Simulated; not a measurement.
System: 1T (CdI2-type) ZrS2. Method: r²SCAN (plane waves, PAW).

Run with plane-wave cutoff 500 eV, 12×12×6 k mesh (along the axes of the cell as run), gaussian smearing 0.02 eV, scalar-relativistic PAW data made under PBE.

Computed at the level's own relaxed cell.

### Question
Give the computed volume per atom, lattice constant a, lattice parameter c and band gap.

### Answer

- volume per atom: 23.97 Å³/atom
- lattice constant a: 3.691 Å
- lattice parameter c: 6.095 Å
- band gap: 1.37 eV (on the SCF k mesh)

Measured, for comparison: band gap 1.7 eV (temperature not stated, no zero-point or thermal correction, fundamental, indirect, our sources range from 1.68 to 1.78; as tabulated in Rybak et al. (2022), arXiv:2210.12074); lattice constant a 3.662 Å (temperature not stated, no zero-point or thermal correction; as tabulated in Björkman (2014), arXiv:1406.2436); lattice parameter c 5.805 Å (temperature not stated, zero-point anharmonic expansion removed (computed with revB86b-DF2); no thermal correction; as tabulated in Björkman (2014), arXiv:1406.2436). Computed (rounded) less measured: lattice constant a +0.8 %, lattice parameter c +5.0 %.

Note: the cell comes from a level without a dispersion term, which matters for the spacing of layers, chains or molecules; the cell has widely spaced layers and the level no dispersion term, so their spacing and the moduli can rest on weak binding.

Spin–orbit coupling is not included.

It cost roughly 70 core-seconds of CPU time.
